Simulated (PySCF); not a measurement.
# CHNO (isocyanic acid) at CCSDT(Q)/STO-6G

What is the energy change on altering one bond length of CHNO (isocyanic acid) at CCSDT(Q)/STO-6G? Input form: a Python script.

The results are computed with PySCF 2.14.0.

**Experimental background.**

Double ionization of gaseous HNCO, studied in an effusive jet by photoelectron–photoelectron coincidence at a photon energy of 40.8 eV, sets in at 32.2 ± 0.2 eV and peaks at 32.8 ± 0.3 eV [1]. The peak is reported as the vertical energy, and is therefore the figure to set beside a calculation at the neutral geometry. With the help of a calculation, the band is assigned to the ³A″ ground state of HNCO²⁺, formed by removing one electron each from the 2a″ and 9a′ orbitals [1]. The vertical triple ionization energy is 65 ± 1 eV, derived from spectral onsets in multi-electron coincidence measurements involving C 1s hole and core–valence states [1].

Infrared bands of the monomer isolated in solid argon at 10 K lie at 3511.5 cm⁻¹ (N–H stretch, in a region containing a Fermi resonance doublet), 770.0 cm⁻¹ (HNC bend) and 573.5 cm⁻¹ (NCO bend) [4]. The antisymmetric NCO stretch is at 2259.0 cm⁻¹ [3][4]. For the N–H stretch, anharmonicity places the observed fundamental well below the harmonic frequency, and the argon matrix lowers it by roughly a further 30 cm⁻¹ from the gas-phase position.

A pure HNCO multilayer on gold at 17 K, examined by reflection–absorption infrared spectroscopy, absorbs at 2240 cm⁻¹ (N=C=O asymmetric stretch) and at 3231, 3362 and 3554 cm⁻¹, all three assigned to N–H stretching [2]. These bands belong to the molecular solid and not to the free molecule; hydrogen bonding probably accounts for the two lower N–H positions. The 3554 cm⁻¹ band lies above that of the argon-isolated monomer, which is unusual for a hydrogen-bonded N–H stretch and makes its assignment doubtful.

Sources

[1] "Double and triple ionization of isocyanic acid" (2019, arXiv:1908.11441)
[2] "Hydrogenation at low temperatures does not always lead to saturation: the case of HNCO" (2015, arXiv:1502.03282)
[3] "Structure and IR Spectroscopic Properties of HNCO Complexes with SO2 Isolated in Solid Argon" (2021, doi:10.3390/molecules26216441)
[4] "Experimental FTIR-MI and Theoretical Studies of Isocyanic Acid Aggregates" (2023, doi:10.3390/molecules28031430)

This is context; the session makes no direct comparison.

**1. The molecule**

The species is CHNO (4 atoms), typed as a singlet with charge 0. SMILES: `N=C=O`. The shape is that of a PBE0-D4/def2-TZVP optimisation.

Bond lengths: N1–C2 1.208 Å, C2–O3 1.161 Å, N1–H4 1.004 Å. Angles: N1–C2–O3 173.0°, C2–N1–H4 125.4°.

**2. A single-point energy at CCSDT(Q)/STO-6G**

job.py reads:

```python
from pyscf import gto, cc

mol = gto.M(
    atom='N 0.505000 -0.390800 -0.422600; C -0.462300 0.160800 0.046400; O -1.461800 0.645200 0.383400; H 1.419000 -0.415200 -0.007200',
    basis='sto-6g',
    max_memory=1860,
    verbose=4,
    charge=0,
    spin=0,
)

mf = mol.RHF()
mf.conv_tol = 1e-10
mf.kernel()
if not mf.converged:
    mf = mf.newton().run(mf.mo_coeff, mf.mo_occ)

mycc = cc.CCSDT(mf, frozen=3)
mycc.kernel()
e_bracket, e_q = mycc.ccsdt_q()
e_final = mycc.e_tot + e_q
print('E = %.10f Eh' % e_final)
```

Run with:

```bash
$ OMP_NUM_THREADS=1 python job.py
```

The log of the run:

```text
PySCF version 2.14.0

[INPUT] num. atoms = 4
[INPUT] num. electrons = 22
[INPUT] charge = 0
[INPUT] spin (= nelec alpha-beta = 2S) = 0
[INPUT] symmetry False subgroup None
[INPUT] Mole.unit = angstrom
[INPUT] Symbol           X                Y                Z      unit          X                Y                Z       unit  Magmom
[INPUT]  1 N      0.505000000000  -0.390800000000  -0.422600000000 AA    0.954311692905  -0.738504969480  -0.798598260241 Bohr   0.0
[INPUT]  2 C     -0.462300000000   0.160800000000   0.046400000000 AA   -0.873620387386   0.303867960830   0.087683292180 Bohr   0.0
[INPUT]  3 O     -1.461800000000   0.645200000000   0.383400000000 AA   -2.762401648889   1.219251295569   0.724520996158 Bohr   0.0
[INPUT]  4 H      1.419000000000  -0.415200000000  -0.007200000000 AA    2.681521370758  -0.784614286919  -0.013606028097 Bohr   0.0

nuclear repulsion = 59.4805940974794
number of shells = 10
number of NR pGTOs = 96
number of NR cGTOs = 16
basis = sto-6g
ecp = {}

******** <class 'pyscf.scf.hf.RHF'> ********
method = RHF
initial guess = minao
damping factor = 0
level_shift factor = 0
DIIS = <class 'pyscf.scf.diis.CDIIS'>
diis_start_cycle = 1
diis_space = 8
diis_damp = 0
SCF conv_tol = 1e-10
SCF conv_tol_grad = None
SCF max_cycles = 50
direct_scf = True
direct_scf_tol = 1e-13
Set gradient conv threshold to 1e-05
Initial guess from minao.
init E= -167.928010996075
  HOMO = -0.277436753529528  LUMO = 0.193345261511775  gap/eV = 12.81063
cycle= 1 E= -166.993855965379  delta_E= 0.934  |g|= 0.62  |ddm|= 3.02
  HOMO = -0.299523793108159  LUMO = 0.255215350842831  gap/eV = 15.09522
cycle= 2 E= -167.069239914816  delta_E= -0.0754  |g|= 0.371  |ddm|= 1.05
  HOMO = -0.336761389729946  LUMO = 0.279620967359615  gap/eV = 16.77262
cycle= 3 E= -167.103637225069  delta_E= -0.0344  |g|= 0.0584  |ddm|= 0.419
  HOMO = -0.343249032422005  LUMO = 0.284439809558352  gap/eV = 17.08028
cycle= 4 E= -167.104727833662  delta_E= -0.00109  |g|= 0.0204  |ddm|= 0.0908
  HOMO = -0.343227237616417  LUMO = 0.284436799843531  gap/eV = 17.07961
cycle= 5 E= -167.104954299657  delta_E= -0.000226  |g|= 0.0061  |ddm|= 0.0394
  HOMO = -0.343456348975804  LUMO = 0.284529463104103  gap/eV = 17.08836
cycle= 6 E= -167.105018483692  delta_E= -6.42e-05  |g|= 0.00231  |ddm|= 0.0286
  HOMO = -0.343768066106167  LUMO = 0.285122924916354  gap/eV = 17.11300
cycle= 7 E= -167.105029655637  delta_E= -1.12e-05  |g|= 0.000519  |ddm|= 0.0154
  HOMO = -0.343807615235075  LUMO = 0.285065435352847  gap/eV = 17.11251
cycle= 8 E= -167.10503004561  delta_E= -3.9e-07  |g|= 8.75e-05  |ddm|= 0.00296
  HOMO = -0.343799545515099  LUMO = 0.285080223691573  gap/eV = 17.11269
cycle= 9 E= -167.105030052139  delta_E= -6.53e-09  |g|= 2.16e-05  |ddm|= 0.000303
  HOMO = -0.343796368842524  LUMO = 0.285077933981087  gap/eV = 17.11254
cycle= 10 E= -167.105030052593  delta_E= -4.54e-10  |g|= 3.74e-06  |ddm|= 8.71e-05
  HOMO = -0.343795760604102  LUMO = 0.285078618991731  gap/eV = 17.11254
cycle= 11 E= -167.105030052604  delta_E= -1.16e-11  |g|= 8.32e-07  |ddm|= 1.51e-05
  HOMO = -0.343795717833439  LUMO = 0.285078627742148  gap/eV = 17.11254
Extra cycle  E= -167.105030052604  delta_E= -1.14e-13  |g|= 4.27e-07  |ddm|= 1.38e-06
converged SCF energy = -167.105030052604

******** <class 'pyscf.cc.rccsdt.RCCSDT'> ********
RCCSDT nocc = 8, nmo = 13
Allocating only the i<=j<=k part of the T3 amplitude in memory
frozen orbitals 3
max_cycle = 50
conv_tol = 1e-07
conv_tol_normt = 1e-06
diis with the T3 amplitude
diis_space = 6
diis_start_cycle = 0
diis_start_energy_diff = 1e+09
einsum_backend: numpy
_make_eris_incore_RCCSDT
blksize  8    blksize_oovv  4    blksize_oooo  4    blksize_vvvv  1

WARN: A large `blksize` is being used, which may cause large memory consumption
      for storing contraction intermediates. If memory is sufficient, consider using
      `pyscf.cc.rccsdt_highm.RCCSDT` instead.

Approximate memory usage estimate
    T3 memory                 117 KB
    R3 memory                 117 KB
    Symmetrized T3 memory    70.3 KB
    ERIs memory               223 KB
    T1-ERIs memory            223 KB
    Intermediates memory      223 KB
    Block workspace           188 KB
    T3 einsum buffer          188 KB
Init t2, MP2 energy = -167.301696124381  E_corr(MP2) -0.196666071776
Init E_corr(RCCSDT) = -0.196666071776156
cycle =  1  E_corr(RCCSDT) = -0.183293416870  dE =  1.337265490629e-02  norm(d tamps) = 1.00376725e-01
cycle =  2  E_corr(RCCSDT) = -0.221246426231  dE = -3.795300936122e-02  norm(d tamps) = 7.86630835e-02
cycle =  3  E_corr(RCCSDT) = -0.211730376271  dE =  9.516049960290e-03  norm(d tamps) = 4.50009173e-02
cycle =  4  E_corr(RCCSDT) = -0.216696029623  dE = -4.965653351806e-03  norm(d tamps) = 9.74511837e-03
cycle =  5  E_corr(RCCSDT) = -0.217005465690  dE = -3.094360673404e-04  norm(d tamps) = 2.22914059e-03
cycle =  6  E_corr(RCCSDT) = -0.216884299818  dE =  1.211658715053e-04  norm(d tamps) = 1.04253457e-03
cycle =  7  E_corr(RCCSDT) = -0.216855183435  dE =  2.911638308345e-05  norm(d tamps) = 4.09777505e-04
cycle =  8  E_corr(RCCSDT) = -0.216866751898  dE = -1.156846219227e-05  norm(d tamps) = 1.80672121e-04
cycle =  9  E_corr(RCCSDT) = -0.216868149621  dE = -1.397723857682e-06  norm(d tamps) = 9.34698829e-05
cycle = 10  E_corr(RCCSDT) = -0.216870920573  dE = -2.770951494341e-06  norm(d tamps) = 3.31442141e-05
cycle = 11  E_corr(RCCSDT) = -0.216871154401  dE = -2.338284076087e-07  norm(d tamps) = 1.18454611e-05
cycle = 12  E_corr(RCCSDT) = -0.216871890417  dE = -7.360158172931e-07  norm(d tamps) = 5.86625735e-06
cycle = 13  E_corr(RCCSDT) = -0.216872133888  dE = -2.434705212162e-07  norm(d tamps) = 3.02462843e-06
cycle = 14  E_corr(RCCSDT) = -0.216872333100  dE = -1.992125704675e-07  norm(d tamps) = 1.44887006e-06
cycle = 15  E_corr(RCCSDT) = -0.216872396494  dE = -6.339381722342e-08  norm(d tamps) = 6.53152766e-07
RCCSDT converged
E(RCCSDT) = -167.3219024490985   E_corr = -0.2168723964940346
E_corr(same-spin) = -0.0452323124496644
E_corr(oppo-spin) = -0.17164008404437
_make_eris_incore_RCCSDT
[Q] correction =  2.115231267243e-03    (Q) correction = -1.432038832010e-04
E = -167.3220456530 Eh
```

It took 1.9 s on 1 thread of Arm Neoverse V2, shared host; peak memory 0.12 GiB.

**3. The distorted shape**

run.py reads:

```python
from pyscf import gto, cc

mol = gto.M(
    atom='''
N      0.704871    -0.487666    -0.489990
C     -0.262429     0.063934    -0.020990
O     -1.461800     0.645200     0.383400
H      1.618871    -0.512066    -0.074590
''',
    max_memory=1860,
    charge=0,
    verbose=3,
    spin=0,
    basis='sto-6g',
)

hf = mol.RHF()
hf.conv_tol = 1e-10
hf.kernel()
if not hf.converged:
    hf = hf.newton().run(hf.mo_coeff, hf.mo_occ)

mycc = cc.CCSDT(hf, frozen=3)
mycc.kernel()
e_bracket, e_q = mycc.ccsdt_q()
e_final = mycc.e_tot + e_q
print('E = %.10f Eh' % e_final)
```

Run with:

```bash
$ OMP_NUM_THREADS=1 python run.py
```

The log of the run:

```text
converged SCF energy = -167.050972169868
_make_eris_incore_RCCSDT

WARN: A large `blksize` is being used, which may cause large memory consumption
      for storing contraction intermediates. If memory is sufficient, consider using
      `pyscf.cc.rccsdt_highm.RCCSDT` instead.

RCCSDT converged
E(RCCSDT) = -167.299757949869   E_corr = -0.2487857800011452
E_corr(same-spin) = -0.0521435051758465
E_corr(oppo-spin) = -0.196642274825299
_make_eris_incore_RCCSDT
E = -167.3016831680 Eh
```

It took 2 s on 1 thread of Arm Neoverse V2, shared host; peak memory 0.12 GiB.

**4. Summary of results**

Level: CCSDT(Q)/STO-6G, 3 core orbitals frozen.

```
                                                         quantity          value
                                        first shape: total energy  -167.32205 Eh
                first shape: dipole moment (Hartree–Fock density)         1.83 D
                 first shape: HOMO energy (Hartree–Fock orbitals)       -9.36 eV
                 first shape: LUMO energy (Hartree–Fock orbitals)        7.76 eV
               first shape: HOMO–LUMO gap (Hartree–Fock orbitals)       17.11 eV
         first shape: correlation energy (3 core orbitals frozen)     -217.0 mEh
                                       first shape: T1 diagnostic          0.020
                                    distorted shape: total energy  -167.30168 Eh
            distorted shape: dipole moment (Hartree–Fock density)         2.60 D
             distorted shape: HOMO energy (Hartree–Fock orbitals)       -9.05 eV
             distorted shape: LUMO energy (Hartree–Fock orbitals)        6.19 eV
           distorted shape: HOMO–LUMO gap (Hartree–Fock orbitals)       15.25 eV
     distorted shape: correlation energy (3 core orbitals frozen)     -250.7 mEh
                                   distorted shape: T1 diagnostic          0.036
energy change with the C2–O3 bond stretched from 1.161 to 1.393 Å       0.554 eV
```

**Reading.** With the C2–O3 bond stretched from 1.161 to 1.393 Å the energy rises by 0.55 eV (53.5 kJ/mol). The first shape isn't relaxed at this level, so the change isn't measured from a minimum. Mulliken charges (first shape) of the mean-field density run from -0.42 on N1 to +0.43 on C2. The T1 diagnostic (distorted shape) of 0.036 is above the customary mark of 0.02, so a single reference may not serve.
